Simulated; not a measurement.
**Bulk modulus of some transition metals**

Method: PBE-D4 (plane waves, PAW). References are measured values corrected to a static lattice. The table is a random draw of 10 from 15 solids with such references.

Values in GPa.

```csv
solid,reference,PBE-D4,error (%)
bcc V,161,190,+18.0
hcp Tc,303,317,+4.6
bcc Mo,265 (265–278),273,+3.0
fcc Cu,144,164,+13.9
fcc Pd,195 (187–198),185,-5.1
hcp Ti,108,115,+6.5
hcp Ru,318 (318–336),329,+3.5
bcc W,312 (300–328),319,+2.2
bcc Nb,173,174,+0.6
bcc Ta,198,200,+1.0
```

Over these 10 solids the mean error is +4.8 %, the mean absolute error 5.8 % (median 4.0 %), and the worst case bcc V at +18.0 %; the value is above the reference in 9 of 10 cases. Over all 15, from unrounded values, the mean error is +5.1 % and the mean absolute error 7.3 % (median 5.3 %).

All these references are brought to a static lattice.

Spin–orbit coupling is left out, also for the solids with elements from indium on (bcc W, bcc Ta); its size isn't shown.

In the program's fits of the non-cubic solids, shape and atoms are relaxed at each volume.

Brackets give the range of the sources taken for a reference, where it is wide; it can hold other temperatures.

Differences are worked out from the printed values.

Each level is taken at its own relaxed cell. The program's density-functional and Hartree–Fock values are scalar-relativistic unless marked +SOC, with PAW data made under PBE.

The program's runs of these crystals have no spin polarisation.

Not in this set, of the transition metals with a reference value in our tables and a result at some level: 7 for no value at PBE-D4 (not run, a failed fit, an unstable or unbound cell, or a value held back for tests); 3 for sources at odds; 1 for a reference at room or unstated temperature. These can be a level's best or worst cases. Solids without a released value at any level aren't counted. Layered and molecular crystals are counted apart. The metals Ce to Yb are counted apart.

References as tabulated in doi:10.1021/acs.jctc.3c00612; Levämäki et al. (2014), arXiv:1402.3671; Mejia-Rodriguez and Trickey (2018), arXiv:1807.09216.
